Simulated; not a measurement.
**BH3 (triplet): one geometry, many settings at scale of all distances = 1.990**

What do other methods and options give for BH3 (triplet) at this geometry, and how long do they take?

Method: the settings change from run to run; program: unnamed code, Gaussian basis.

8 further runs of the same task are left out: 5 that didn't finish, 3 set aside as unsound or not needed.

## 1. What is computed

The geometry derives from a PBE0/def2-TZVP stationary point (not a proven minimum). All distances are scaled together.

4 atoms, charge 0, spin multiplicity 3.

Atoms are counted from 1 here; the program's logs count them from 0.

No contacts short enough for the rule that draws bonds.

## 2. BCCD on ROHF/cc-pVDZ

in.yaml

```yaml
crystal:
  periodic: [false, false, false]
  atoms:
    - {symbol: B, position_ang: [-0.228625, 0.000017, 0.177213]}
    - {symbol: H, position_ang: [0.619732, 1.072784, -1.973856]}
    - {symbol: H, position_ang: [1.212890, -0.000095, 2.046957]}
    - {symbol: H, position_ang: [0.619567, -1.072876, -1.973858]}
basis:
  gaussian: {orbitals: cc-pVDZ}
magnetization: {spin_polarized: false, initial_magnetization: 2}
correlation: {method: bccd, electrons: valence}
scf: {lower_state_search: full}
output: {forces: true}
```

Started as:

```
$ dft run in.yaml --threads 1 --pin off --events-out ev --progress --plain --max-ram 2393MiB
```

Log, cut to the lines that bear on the results:

```text
Functional definition: HF
  name "HF"
  cite "Fock, Z. Phys. 61, 126 (1930) doi:10.1007/BF01340294"
  parent pbe
[...]
260 factors; integrals over basis functions are off by at most 1.5e-3 eV
[...]
mean field -707.29219664 eV, -25.9925088068 hartree, gradient 2.1e-6 eV, S^2 2.000000; 17 other end points of the search recorded, 0 dependent functions left out
[...]
determinant -707.29219664 eV, -25.9925088068 hartree, with singles and doubles -710.56388273 eV, -26.1127410528 hartree
determinant -706.84085225 eV, -25.9759222063 hartree, with singles and doubles -710.43175637 eV, -26.1078854988 hartree
determinant -706.50253664 eV, -25.9634893368 hartree, with singles and doubles -710.39934910 eV, -26.1066945535 hartree
determinant -706.18608790 eV, -25.9518600602 hartree, with singles and doubles -710.48132185 eV, -26.1097069963 hartree
determinant -705.04039085 eV, -25.9097564700 hartree, with singles and doubles -709.85627013 eV, -26.0867367693 hartree
determinant -704.48352851 eV, -25.8892921566 hartree, with singles and doubles -709.57541603 eV, -26.0764155717 hartree
determinant -704.43560061 eV, -25.8875308388 hartree, with singles and doubles -709.44576746 eV, -26.0716510747 hartree
determinant -704.10148367 eV, -25.8752522679 hartree, with singles and doubles -708.99644435 eV, -26.0551387547 hartree
determinant -707.29219664 eV, -25.9925088068 hartree, with singles and doubles -710.58851167 eV, -26.1136461499 hartree
[...]
determinant -706.50253664 eV, -25.9634893368 hartree, with singles and doubles -710.42210230 eV, -26.1075307182 hartree
determinant -706.18608790 eV, -25.9518600602 hartree, with singles and doubles -710.53817465 eV, -26.1117962984 hartree
determinant -705.71156028 eV, -25.9344214919 hartree, with singles and doubles -710.56978688 eV, -26.1129580263 hartree
determinant -705.71156028 eV, -25.9344214919 hartree, with singles and doubles -710.58451380 eV, -26.1134992306 hartree
unrestricted determinant -708.39831434 eV, -26.0331578823 hartree, S^2 2.7803
1 core orbitals not correlated: weight in the atoms' cores, before any rotation towards them, 1.000 or more for the frozen orbitals, at most 0.000 for the correlated occupied ones
reference -707.29219664 eV, -25.9925088068 hartree; 4, 2 occupied and 24, 26 virtual orbitals, 260 factors
second order -2.01004899 eV of doubles, -0.01448184 eV of singles
cycle   1  -3.34958850 eV  change   -5.3e-2 eV  update   6.5e-2
[...]
cycle  33  -3.30924607 eV  change    1.8e-7 eV  update   1.2e-6
WARN: the results are in doubt because among natural orbitals full CI differs from the method by -0.145 eV
[...]
Total energy: -710.60144271 eV, -26.1141213567 hartree
Atom 0 at    -0.228625     0.000017     0.177213 Å, force     1.297887    -0.000100     0.149614 eV/Å
Atom 1 at     0.619732     1.072784    -1.973856 Å, force    -0.214425     0.081659     0.410177 eV/Å
Atom 2 at     1.212890    -0.000095     2.046957 Å, force    -0.869025     0.000068    -0.969968 eV/Å
Atom 3 at     0.619567    -1.072876    -1.973858 Å, force    -0.214438    -0.081626     0.410177 eV/Å
Dipole moment:    -0.142375     0.000011     0.037180 e Å
In doubt: among natural orbitals full CI differs from the method by -0.145 eV
```

Run time: 2.9 s. Hardware: 1 thread of Arm Neoverse V2, shared host.

From the report: correlation -3.3092 eV; largest double amplitude 0.14. Mind the lines of doubt at the end of the log.

## 3. CCSDT on UHF/cc-pVDZ

in.yaml

```yaml
crystal:
  periodic: [false, false, false]
  atoms:
    - {symbol: B, position_ang: [-0.228625, 0.000017, 0.177213]}
    - {symbol: H, position_ang: [0.619732, 1.072784, -1.973856]}
    - {symbol: H, position_ang: [1.212890, -0.000095, 2.046957]}
    - {symbol: H, position_ang: [0.619567, -1.072876, -1.973858]}
basis:
  gaussian: {orbitals: cc-pVDZ, fitting: {mean_field: def2-universal-jkfit}}
magnetization: {spin_polarized: true, initial_magnetization: 2}
correlation: {method: ccsdt, electrons: all, diis_vectors: 12}
```

The command is unchanged.

Log, cut to the lines that bear on the results:

```text
Functional definition: HF
  name "HF"
  cite "Fock, Z. Phys. 61, 126 (1930) doi:10.1007/BF01340294"
  parent pbe
[...]
129 factors; integrals over basis functions are off by at most 6.0e-1 eV
[...]
mean field -708.39885154 eV, -26.0331776242 hartree, gradient 1.5e-6 eV, S^2 2.780213; 25 other end points of the search recorded, 0 dependent functions left out
determinant -708.39885154 eV, -26.0331776242 hartree, with singles and doubles -710.53311235 eV, -26.1116102621 hartree
determinant -708.34129793 eV, -26.0310625680 hartree, with singles and doubles -710.22260473 eV, -26.1001993175 hartree
determinant -708.28487462 eV, -26.0289890494 hartree, with singles and doubles -710.28509831 eV, -26.1024959142 hartree
determinant -707.98380245 eV, -26.0179248512 hartree, with singles and doubles -709.89590387 eV, -26.0881932826 hartree
[...]
determinant -705.19019191 eV, -25.9152615577 hartree, with singles and doubles -709.87440784 eV, -26.0874033181 hartree
determinant -708.39885154 eV, -26.0331776242 hartree, with singles and doubles -710.68929486 eV, -26.1173498636 hartree
determinant -708.34129793 eV, -26.0310625680 hartree, with singles and doubles -710.40063685 eV, -26.1067418774 hartree
determinant -708.28487462 eV, -26.0289890494 hartree, with singles and doubles -710.50450992 eV, -26.1105591422 hartree
determinant -707.48184329 eV, -25.9994781924 hartree, with singles and doubles -710.58178915 eV, -26.1133991016 hartree
determinant -707.12401293 eV, -25.9863281694 hartree, with singles and doubles -710.47281286 eV, -26.1093942968 hartree
reference -708.39885154 eV, -26.0331776242 hartree; 5, 3 occupied and 24, 26 virtual orbitals, 129 factors
second order -1.17995384 eV of doubles, -0.00000000 eV of singles
cycle   1  -1.56532667 eV  change   -3.9e-1 eV  update   7.7e-2
[...]
cycle  40  -2.54641075 eV  change   -1.8e-7 eV  update   2.1e-7
Total energy: -710.94526229 eV, -26.1267564932 hartree
```

Run time: 4.5 s. Hardware: 1 thread of Arm Neoverse V2, shared host.

From the report: ⟨S²⟩ of the determinant 2.780 (pure triplet: 2.00); correlation -2.5464 eV; T1 0.109; largest double amplitude 0.27. The determinant is far from a pure spin state, so its energy mixes those of several spin states (harmless only where they are near-degenerate, as at dissociation).

## 4. CCSD(T)/6-31G*

in.yaml

```yaml
crystal:
  periodic: [false, false, false]
  atoms:
    - {symbol: B, position_ang: [-0.228625, 0.000017, 0.177213]}
    - {symbol: H, position_ang: [0.619732, 1.072784, -1.973856]}
    - {symbol: H, position_ang: [1.212890, -0.000095, 2.046957]}
    - {symbol: H, position_ang: [0.619567, -1.072876, -1.973858]}
basis:
  gaussian: {orbitals: "6-31G*"}
magnetization: {spin_polarized: false, initial_magnetization: 2}
hamiltonian: {xc: {name: PBE0}, pseudopotentials: {relativity: none}}
correlation: {method: ccsd_t, electrons: outside_noble_gas, diis_vectors: 2}
```

Launched as before.

Log, cut to the lines that bear on the results:

```text
Functional definition: PBE0
  name "PBE0"
  cite "Adamo & Barone, J. Chem. Phys. 110, 6158 (1999) doi:10.1063/1.478522"
  cite "Perdew, Burke & Ernzerhof, Phys. Rev. Lett. 77, 3865 (1996) doi:10.1103/PhysRevLett.77.3865"
  parent pbe
[...]
240 factors; integrals over basis functions are off by at most 2.9e-4 eV
[...]
mean field -711.13197625 eV, -26.1336181047 hartree, gradient 1.9e-6 eV, S^2 2.000000; 10 other end points of the search recorded, 0 dependent functions left out
[...]
unrestricted determinant -708.16016782 eV, -26.0244061590 hartree, S^2 2.7829
1 core orbitals not correlated: weight in the atoms' cores, before any rotation towards them, 1.000 or more for the frozen orbitals, at most 0.000 for the correlated occupied ones
reference -706.53525176 eV, -25.9646915955 hartree; 4, 2 occupied and 16, 18 virtual orbitals, 240 factors
second order -2.15165173 eV of doubles, -0.30500331 eV of singles
cycle   1  -2.93365097 eV  change   -4.8e-1 eV  update   1.2e-1
[...]
cycle  40  -3.57838975 eV  change   -3.1e-6 eV  update   6.1e-6
perturbative correction -0.17203730 eV, -0.0063222540 hartree
Total energy: -710.28567881 eV, -26.1025172475 hartree
```

Run time: 1.6 s. Hardware: 1 thread of Arm Neoverse V2, shared host.

From the report: correlation -3.7504 eV; T1 0.070; largest double amplitude 0.20. The orbitals are Kohn-Sham ones, so correlation energy and T1 don't compare with those on Hartree-Fock orbitals.

## 5. CCSDT(Q)/B on UHF/6-31G

in.yaml

```yaml
crystal:
  periodic: [false, false, false]
  atoms:
    - {symbol: B, position_ang: [-0.228625, 0.000017, 0.177213]}
    - {symbol: H, position_ang: [0.619732, 1.072784, -1.973856]}
    - {symbol: H, position_ang: [1.212890, -0.000095, 2.046957]}
    - {symbol: H, position_ang: [0.619567, -1.072876, -1.973858]}
basis:
  gaussian: {orbitals: 6-31G}
magnetization: {spin_polarized: true, initial_magnetization: 2}
correlation: {method: ccsdt_q_b, electrons: valence}
scf: {lower_state_search: full}
output: {forces: true}
```

Same command.

Log, cut to the lines that bear on the results:

```text
Functional definition: HF
  name "HF"
  cite "Fock, Z. Phys. 61, 126 (1930) doi:10.1007/BF01340294"
  parent pbe
[...]
340 factors; integrals over basis functions are off by at most 5.9e-8 eV
[...]
mean field -708.08830577 eV, -26.0217652774 hartree, gradient 6.5e-6 eV, S^2 2.760963; 29 other end points of the search recorded, 0 dependent functions left out
determinant -708.08830577 eV, -26.0217652774 hartree, with singles and doubles -709.73276517 eV, -26.0821980460 hartree
determinant -708.00408255 eV, -26.0186701313 hartree, with singles and doubles -709.35150524 eV, -26.0681870017 hartree
determinant -707.96053298 eV, -26.0170697141 hartree, with singles and doubles -709.46958805 eV, -26.0725264651 hartree
determinant -707.65217255 eV, -26.0057376774 hartree, with singles and doubles -709.04676761 eV, -26.0569881004 hartree
[...]
1 core orbitals not correlated: weight in the atoms' cores, before any rotation towards them, 1.000 or more for the frozen orbitals, at most 0.000 for the correlated occupied ones
reference -708.08830577 eV, -26.0217652774 hartree; 4, 2 occupied and 10, 12 virtual orbitals, 340 factors
second order -0.72586535 eV of doubles, -0.00000000 eV of singles
cycle   1  -1.03364880 eV  change   -3.1e-1 eV  update   7.4e-2
[...]
cycle  50  -1.94790630 eV  change    1.6e-9 eV  update   6.9e-8
perturbative correction -0.00692180 eV, -0.0002543716 hartree
[...]
Total energy: -710.04313387 eV, -26.0936038852 hartree
Atom 0 at    -0.228625     0.000017     0.177213 Å, force     1.050684    -0.000080    -0.271819 eV/Å
Atom 1 at     0.619732     1.072784    -1.973856 Å, force    -0.221792    -0.156694     0.482827 eV/Å
Atom 2 at     1.212890    -0.000095     2.046957 Å, force    -0.607123     0.000047    -0.693836 eV/Å
Atom 3 at     0.619567    -1.072876    -1.973858 Å, force    -0.221768     0.156727     0.482827 eV/Å
Dipole moment:    -0.134501     0.000010     0.089707 e Å
```

Run time: 6 s. Hardware: 1 thread of Arm Neoverse V2, shared host.

From the report: ⟨S²⟩ of the determinant 2.761 (pure triplet: 2.00); correlation -1.9548 eV; T1 0.118; largest double amplitude 0.26. The determinant is far from a pure spin state, so its energy mixes those of several spin states (harmless only where they are near-degenerate, as at dissociation).

[end of part 1 of 2]
